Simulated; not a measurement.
InAs:
```cif
data_As4In4
_chemical_formula_sum 'In4 As4'
_space_group_name_H-M_alt 'F-43m'
_space_group_IT_number 216
_space_group_name_Hall 'F -4 2 3'
_cell_length_a 6.08731
_cell_length_b 6.08731
_cell_length_c 6.08731
_cell_angle_alpha 90.000
_cell_angle_beta 90.000
_cell_angle_gamma 90.000
loop_
_atom_site_label
_atom_site_type_symbol
_atom_site_symmetry_multiplicity
_atom_site_Wyckoff_symbol
_atom_site_fract_x
_atom_site_fract_y
_atom_site_fract_z
_atom_site_occupancy
In1 In 4 a 0.00000 0.00000 0.00000 1
As1 As 4 c 0.25000 0.25000 0.25000 1
```
(The calculation used a cell of 2 atoms; values per cell refer to that cell.)

This is the PBEsol-relaxed structure.

Problem. All from DFT-PBEsol with PAW potentials, unless another level is named. Predict the electronic character.

Solution. no gap, with almost no states at the Fermi level (zero-gap or semimetallic).

Problem. Next, the formation energy from the elements (no fitted shifts)?

Solution. -19 kJ/mol of atoms.

Problem. Next, the HSE06 gap on the PBEsol cell?

Solution. 0.42 eV (a hybrid on a coarse mesh can open a false gap in a semimetal).

Problem. What about the gap with spin–orbit coupling?

Solution. none (metallic).

The cell was relaxed with PBEsol under the symmetry of its start. The measured gap is 0.44 eV (E0, Γ; static lattice; as given in arXiv:2302.06325), which this level misses. The references are the lowest solids computed at this level, not always the standard phases. Scalar-relativistic: spin–orbit coupling is off unless named, which matters more the heavier the elements.

Potentials: the earlier of the program's two PAW sets. The files were generated under PBE; for other functionals the program regenerates the frozen cores, and for LDA and PBEsol the local potential too.
